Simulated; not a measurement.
**B2HF (singlet): correlated methods under varied settings at a displaced geometry (v1)**

What do other methods and options give for B2HF (singlet) at this geometry, and how long do they take?

The runs use an electronic-structure code, Gaussian basis; the settings change from run to run.

19 further runs of the same task are left out: 8 that didn't finish, 11 set aside as unsound or not needed.

### 1 The geometry

The geometry is a PBE0/def2-TZVP stationary point (not a proven minimum) with its atoms shifted at random (size 0.040 Å).

4 atoms, charge 0, spin multiplicity 1.

Atoms are counted from 1 here; the program's logs count them from 0.

Bond lengths: B1–B2 1.527 Å, B1–H4 1.151 Å, B2–F3 1.330 Å. Angles: B2–B1–H4 176.8°, B1–B2–F3 176.2°.

### 2 CCSD on RHF/6-31G*

in.yaml reads:

```yaml
crystal:
  periodic: [false, false, false]
  atoms:
    - {symbol: B, position_ang: [0.002337, -0.001845, 0.808011]}
    - {symbol: B, position_ang: [0.001504, -0.017987, -0.718802]}
    - {symbol: F, position_ang: [0.049468, 0.041323, -2.046333]}
    - {symbol: H, position_ang: [-0.053309, -0.021491, 1.957124]}
basis:
  gaussian: {orbitals: "6-31G*"}
magnetization: {spin_polarized: false}
correlation: {method: ccsd, electrons: outside_noble_gas}
scf: {omitted_lower_state_checks: [cluster_reference]}
```

Command:

```sh
$ dft run in.yaml --threads 1 --pin off --events-out ev --progress --plain --max-ram 2393MiB
```

What it wrote (excerpt; [...] marks lines left out):

```text
Functional definition: HF
  name "HF"
  cite "Fock, Z. Phys. 61, 126 (1930) doi:10.1007/BF01340294"
  parent pbe
[...]
439 factors; integrals over basis functions are off by at most 8.9e-4 eV
[...]
mean field -4062.15732938 eV, -149.2815284257 hartree, gradient 1.1e-6 eV, S^2 0.000000; 5 other end points of the search recorded, 0 dependent functions left out; unrestricted orbitals would lower it
3 core orbitals not correlated: weight in the atoms' cores, before any rotation towards them, 1.000 or more for the frozen orbitals, at most 0.000 for the correlated occupied ones
reference -4062.15732938 eV, -149.2815284257 hartree; 7, 7 occupied and 37, 37 virtual orbitals, 439 factors
second order -8.29149496 eV of doubles, -0.00000000 eV of singles
cycle   1  -8.56754908 eV  change   -2.8e-1 eV  update   9.2e-2
[...]
cycle  14  -8.96634378 eV  change   -5.9e-6 eV  update   1.0e-5
Total energy: -4071.12367317 eV, -149.6110354821 hartree
Checks for a lower state left out: cluster_reference
```

It took 2.2 s on 1 thread of Intel Xeon at 2.50GHz, shared host.

From the report: correlation -8.9663 eV; T1 0.017; largest double amplitude 0.13.

### 3 MRCISD+Q(relaxed)(4,3)/6-31G

in.yaml reads:

```yaml
crystal:
  periodic: [false, false, false]
  atoms:
    - {symbol: B, position_ang: [0.002337, -0.001845, 0.808011]}
    - {symbol: B, position_ang: [0.001504, -0.017987, -0.718802]}
    - {symbol: F, position_ang: [0.049468, 0.041323, -2.046333]}
    - {symbol: H, position_ang: [-0.053309, -0.021491, 1.957124]}
basis:
  gaussian: {orbitals: 6-31G}
correlation: {method: fic_mrcisd_q_relaxed, electrons: all, active_space: {window: {electrons: 4, orbitals: 3}, states: [{multiplicity: 1, weights: [1, 1]}, {multiplicity: 3, weights: [1]}]}}
accuracy: high
```

The command is unchanged.

What it wrote (excerpt; [...] marks lines left out):

```text
Functional definition: HF
  name "HF"
  cite "Fock, Z. Phys. 61, 126 (1930) doi:10.1007/BF01340294"
  parent pbe
[...]
610 factors; integrals over basis functions are off by at most 3.6e-9 eV
[...]
mean field -4060.94534024 eV, -149.2369886462 hartree, gradient 4.0e-8 eV, S^2 0.000000; 4 other end points of the search recorded, 0 dependent functions left out; unrestricted orbitals would lower it
reference -4060.94534024 eV, -149.2369886462 hartree; 10, 10 occupied and 19, 19 virtual orbitals, 610 factors
state -4061.36490179 eV, -149.2524072486 hartree
state -4061.36138840 eV, -149.2522781340 hartree
contracted CI cycle   1: correlation 0.00000000 eV, 0.0000000000 hartree, residual 2.45e1 eV
contracted CI cycle   2: correlation -5.44957326 eV, -0.2002681236 hartree, residual 4.09e0 eV
contracted CI cycle   3: correlation -5.70993045 eV, -0.2098360738 hartree, residual 1.63e0 eV
[...]
contracted CI cycle   7: correlation -5.69205382 eV, -0.2091791197 hartree, residual 1.69e-2 eV
contracted CI cycle   8: correlation -5.69205781 eV, -0.2091792663 hartree, residual 5.21e-3 eV
contracted CI cycle   9: correlation -5.69205826 eV, -0.2091792829 hartree, residual 1.74e-3 eV
contracted CI cycle  10: correlation -5.69205830 eV, -0.2091792844 hartree, residual 5.21e-4 eV
contracted CI cycle  11: correlation -5.69205831 eV, -0.2091792846 hartree, residual 1.72e-4 eV
contracted CI cycle  12: correlation -5.69205831 eV, -0.2091792846 hartree, residual 4.82e-5 eV
contracted CI cycle  13: correlation -5.69205831 eV, -0.2091792846 hartree, residual 1.68e-5 eV
contracted CI cycle  14: correlation -5.69205831 eV, -0.2091792846 hartree, residual 5.36e-6 eV
contracted CI cycle  15: correlation -5.69205831 eV, -0.2091792846 hartree, residual 1.97e-6 eV
state -4062.21929525 eV, -149.2838056293 hartree; corrected -4068.37740376 eV, -149.5101119431 hartree
WARN: 1 active orbitals are nearly empty or full. The corrections depend on them more than the energy does, and are more stable in an active space without them
Total energy: -4067.87456523 eV, -149.4916329679 hartree
```

Wall time 5.5 s (1 thread of Intel Xeon at 2.50GHz, shared host).

From the report: 9 determinants; active occupations (of the averaged states) 2.00, 1.01, 0.99. The report marks this result as in doubt.

### 4 BCCD(T)/cc-pVDZ

in.yaml reads:

```yaml
crystal:
  periodic: [false, false, false]
  atoms:
    - {symbol: B, position_ang: [0.002337, -0.001845, 0.808011]}
    - {symbol: B, position_ang: [0.001504, -0.017987, -0.718802]}
    - {symbol: F, position_ang: [0.049468, 0.041323, -2.046333]}
    - {symbol: H, position_ang: [-0.053309, -0.021491, 1.957124]}
basis:
  gaussian: {orbitals: cc-pVDZ, point_charges: [{charge: 1.00, position_ang: [3.109, 0.631, 0.154]}]}
magnetization: {spin_polarized: false}
hamiltonian: {xc: {name: PBE}}
correlation: {method: bccd_t, electrons: valence}
output: {forces: true}
```

Same command.

What it wrote (excerpt; [...] marks lines left out):

```text
Functional definition: PBE
  name "PBE"
  cite "Perdew, Burke & Ernzerhof, Phys. Rev. Lett. 77, 3865 (1996) doi:10.1103/PhysRevLett.77.3865"
  parent pbe
[...]
435 factors; integrals over basis functions are off by at most 1.3e-3 eV
[...]
mean field -4078.39998263 eV, -149.8784349227 hartree, gradient 1.3e-6 eV, S^2 0.000000; 4 other end points of the search recorded, 0 dependent functions left out; unrestricted orbitals would lower it
unrestricted determinant -4063.66630223 eV, -149.3369821552 hartree, S^2 0.9512
3 core orbitals not correlated: weight in the atoms' cores, before any rotation towards them, 1.000 or more for the frozen orbitals, at most 0.000 for the correlated occupied ones
reference -4062.41688006 eV, -149.2910667371 hartree; 7, 7 occupied and 37, 37 virtual orbitals, 435 factors
second order -9.50112006 eV of doubles, -0.50785707 eV of singles
cycle   1  -9.68355857 eV  change    2.9e-1 eV  update   1.2e-1
[...]
cycle  20  -10.16479972 eV  change   -1.0e-7 eV  update   2.6e-7
perturbative correction -0.29439800 eV, -0.0108189269 hartree
[...]
Total energy: -4072.87607777 eV, -149.6754351635 hartree
Atom 0 at     0.002337    -0.001845     0.808011 Å, force     0.823318     0.050895    -0.227647 eV/Å
Atom 1 at     0.001504    -0.017987    -0.718802 Å, force     0.009205     0.217308    -2.178746 eV/Å
Atom 2 at     0.049468     0.041323    -2.046333 Å, force    -0.044190    -0.137529     1.248269 eV/Å
Atom 3 at    -0.053309    -0.021491     1.957124 Å, force    -0.174922    -0.008161     1.058182 eV/Å
Dipole moment:    -0.265315    -0.065007    -0.044190 e Å
```

It took 8.5 s on 1 thread of Intel Xeon at 2.50GHz, shared host.

From the report: correlation -10.4592 eV; largest double amplitude 0.09.

### 5 CCSD on UHF/cc-pVDZ

in.yaml reads:

```yaml
crystal:
  periodic: [false, false, false]
  atoms:
    - {symbol: B, position_ang: [0.002337, -0.001845, 0.808011]}
    - {symbol: B, position_ang: [0.001504, -0.017987, -0.718802]}
    - {symbol: F, position_ang: [0.049468, 0.041323, -2.046333]}
    - {symbol: H, position_ang: [-0.053309, -0.021491, 1.957124]}
basis:
  gaussian: {orbitals: cc-pVDZ, fitting: {mean_field: def2-universal-jkfit}}
magnetization: {spin_polarized: true, initial_magnetization: 0}
correlation: {method: ccsd, electrons: all}
accuracy: high
scf: {lower_state_search: full}
```

The command is unchanged.

What it wrote (excerpt; [...] marks lines left out):

```text
Functional definition: HF
  name "HF"
  cite "Fock, Z. Phys. 61, 126 (1930) doi:10.1007/BF01340294"
  parent pbe
[...]
245 factors; integrals over basis functions are off by at most 2.1e-1 eV
[...]
mean field -4063.43274715 eV, -149.3283991643 hartree, gradient 1.8e-11 eV, S^2 1.009476; 14 other end points of the search recorded, 0 dependent functions left out
determinant -4063.43274715 eV, -149.3283991643 hartree, with singles and doubles -4072.78209411 eV, -149.6719813277 hartree
determinant -4062.44546105 eV, -149.2921170690 hartree, with singles and doubles -4072.21185557 eV, -149.6510254479 hartree
determinant -4062.43754532 eV, -149.2918261713 hartree, with singles and doubles -4072.20316714 eV, -149.6507061540 hartree
reference -4063.43274715 eV, -149.3283991643 hartree; 10, 10 occupied and 37, 37 virtual orbitals, 245 factors
second order -8.67113342 eV of doubles, -0.00000000 eV of singles
cycle   1  -9.35253799 eV  change   -3.2e-3 eV  update   5.8e-3
[...]
cycle  35  -9.36487322 eV  change   -1.0e-9 eV  update   1.2e-9
WARN: the results are in doubt because among natural orbitals full CI differs from the method by +0.711 eV
Total energy: -4072.79762038 eV, -149.6725519075 hartree
In doubt: among natural orbitals full CI differs from the method by +0.711 eV
```

It took 29 s on 1 thread of Intel Xeon at 2.50GHz, shared host.

From the report: ⟨S²⟩ of the determinant 1.009 (pure singlet: 0.00); correlation -9.3649 eV; T1 0.014; largest double amplitude 0.15. The determinant is far from a pure spin state, so its energy mixes those of several spin states (harmless only where they are near-degenerate, as at dissociation). Mind the lines of doubt at the end of the log.

### 6 MRCISD+Q(relaxed)(2,3)/STO-3G

in.yaml reads:

```yaml
crystal:
  periodic: [false, false, false]
  atoms:
    - {symbol: B, position_ang: [0.002337, -0.001845, 0.808011]}
    - {symbol: B, position_ang: [0.001504, -0.017987, -0.718802]}
    - {symbol: F, position_ang: [0.049468, 0.041323, -2.046333]}
    - {symbol: H, position_ang: [-0.053309, -0.021491, 1.957124]}
basis:
  gaussian: {orbitals: STO-3G}
hamiltonian: {pseudopotentials: {relativity: none}}
correlation: {method: fic_mrcisd_q_relaxed, electrons: valence, active_space: {window: {electrons: 2, orbitals: 3}, states: [{multiplicity: 1, weights: [1, 0.5]}]}}
scf: {lower_state_search: off}
```

The command is unchanged.

What it wrote (excerpt; [...] marks lines left out):

```text
Functional definition: HF
  name "HF"
  cite "Fock, Z. Phys. 61, 126 (1930) doi:10.1007/BF01340294"
  parent pbe
[...]
262 factors; integrals over basis functions are off by at most 5.1e-8 eV
[...]
mean field -4005.78246896 eV, -147.2097905174 hartree, gradient 2.7e-6 eV, S^2 0.000000; 0 other end points of the search recorded, 0 dependent functions left out
reference -4005.78246896 eV, -147.2097905174 hartree; 10, 10 occupied and 6, 6 virtual orbitals, 262 factors
state -4006.86567804 eV, -147.2495977168 hartree
state -4006.22778686 eV, -147.2261556484 hartree
contracted CI cycle   1: correlation 0.00000000 eV, 0.0000000000 hartree, residual 1.15e1 eV
contracted CI cycle   2: correlation -2.41712542 eV, -0.0888277209 hartree, residual 2.77e0 eV
contracted CI cycle   3: correlation -2.62692646 eV, -0.0965377670 hartree, residual 1.00e0 eV
[...]
contracted CI cycle   2: correlation -2.98583840 eV, -0.1097275374 hartree, residual 2.90e0 eV
contracted CI cycle   3: correlation -3.21246975 eV, -0.1180560857 hartree, residual 1.15e0 eV
contracted CI cycle   4: correlation -3.24365085 eV, -0.1192019699 hartree, residual 3.52e-1 eV
contracted CI cycle   5: correlation -3.24734032 eV, -0.1193375556 hartree, residual 1.52e-1 eV
contracted CI cycle   6: correlation -3.24790735 eV, -0.1193583935 hartree, residual 5.64e-2 eV
contracted CI cycle   7: correlation -3.24799500 eV, -0.1193616146 hartree, residual 1.84e-2 eV
contracted CI cycle   8: correlation -3.24800266 eV, -0.1193618960 hartree, residual 5.64e-3 eV
contracted CI cycle   9: correlation -3.24800343 eV, -0.1193619246 hartree, residual 1.81e-3 eV
state -4006.22778686 eV, -147.2261556484 hartree; corrected -4009.80185440 eV, -147.3575002080 hartree
Total energy: -4009.74583564 eV, -147.3554415564 hartree
Checks for a lower state left out: stability, starts, cluster_reference, orbital_swaps, neighbouring_geometries, increment
```

Run time: 1.6 s. Hardware: 1 thread of Intel Xeon at 2.50GHz, shared host.

From the report: 9 determinants; active occupations (of the averaged states) 1.48, 0.46, 0.06.

### 7 BCCD(T) on RHF/def2-SVPD

in.yaml reads:

```yaml
crystal:
  periodic: [false, false, false]
  atoms:
    - {symbol: B, position_ang: [0.002337, -0.001845, 0.808011]}
    - {symbol: B, position_ang: [0.001504, -0.017987, -0.718802]}
    - {symbol: F, position_ang: [0.049468, 0.041323, -2.046333]}
    - {symbol: H, position_ang: [-0.053309, -0.021491, 1.957124]}
basis:
  gaussian: {orbitals: def2-SVPD, fitting: {mean_field: def2-universal-jkfit}, point_charges: [{charge: -1.00, position_ang: [5.010, -0.600, -0.877]}]}
magnetization: {spin_polarized: false}
correlation: {method: bccd_t, electrons: outside_noble_gas}
accuracy: high
scf: {omitted_lower_state_checks: [cluster_reference]}
output: {forces: true}
```

Launched as before.

What it wrote (excerpt; [...] marks lines left out):

```text
Functional definition: HF
  name "HF"
  cite "Fock, Z. Phys. 61, 126 (1930) doi:10.1007/BF01340294"
  parent pbe
[...]
245 factors; integrals over basis functions are off by at most 2.7e-1 eV
[...]
mean field -4059.31245017 eV, -149.1769810431 hartree, gradient 2.2e-8 eV, S^2 0.000000; 4 other end points of the search recorded, 0 dependent functions left out; unrestricted orbitals would lower it
3 core orbitals not correlated: weight in the atoms' cores, before any rotation towards them, 1.000 or more for the frozen orbitals, at most 0.000 for the correlated occupied ones
reference -4059.31245017 eV, -149.1769810431 hartree; 7, 7 occupied and 61, 61 virtual orbitals, 245 factors
second order -9.16221990 eV of doubles, -0.00000000 eV of singles
cycle   1  -9.47832949 eV  change   -3.2e-1 eV  update   9.2e-2
[...]
cycle  41  -9.86524209 eV  change   9.6e-10 eV  update   1.0e-9
perturbative correction -0.33859718 eV, -0.0124432168 hartree
[...]
Total energy: -4069.51628944 eV, -149.5519652196 hartree
Atom 0 at     0.002337    -0.001845     0.808011 Å, force    -0.078164     0.063169    -0.601118 eV/Å
Atom 1 at     0.001504    -0.017987    -0.718802 Å, force     0.411299     0.041212    -1.399707 eV/Å
Atom 2 at     0.049468     0.041323    -2.046333 Å, force    -0.217771    -0.058544     0.972507 eV/Å
Atom 3 at    -0.053309    -0.021491     1.957124 Å, force    -0.035374    -0.052305     1.008968 eV/Å
Dipole moment:     0.116373    -0.018725     0.009333 e Å
Checks for a lower state left out: cluster_reference
```

Run time: 33 s. Hardware: 1 thread of Intel Xeon at 2.50GHz, shared host.

From the report: correlation -10.2038 eV; largest double amplitude 0.12.

### 8 All runs side by side

 † marks a result that the program doubts.

```csv
level,correlated,functions,energy (eV),time
CCSD on RHF/6-31G*,outside noble gas,47,-4071.1237,2.2 s
"MRCISD+Q(relaxed)(4,3)/6-31G (mean of several states) †",all,29,-4067.8746,5.5 s
"BCCD(T)/cc-pVDZ (beside a point charge, on PBE orbitals)",valence,47,-4072.8761,8.5 s
CCSD on UHF/cc-pVDZ †,all,47,-4072.7976,29 s
"MRCISD+Q(relaxed)(2,3)/STO-3G (mean of several states)",valence,16,-4009.7458,1.6 s
BCCD(T) on RHF/def2-SVPD (beside a point charge),outside noble gas,71,-4069.5163,33 s
```

### 9 What came out

| quantity | value |
| --- | --- |
| runs | 6 |
| quickest | MRCISD+Q(relaxed)(2,3)/STO-3G (mean of several states), 1.6 s |
| slowest | BCCD(T) on RHF/def2-SVPD (beside a point charge), 33 s |

Total energies in different bases, with other cores or another treatment of relativity can't be set against each other. BCCD(T) on RHF/def2-SVPD (beside a point charge) took 20 times as long as MRCISD+Q(relaxed)(2,3)/STO-3G (mean of several states); the jobs differ in more than the method.
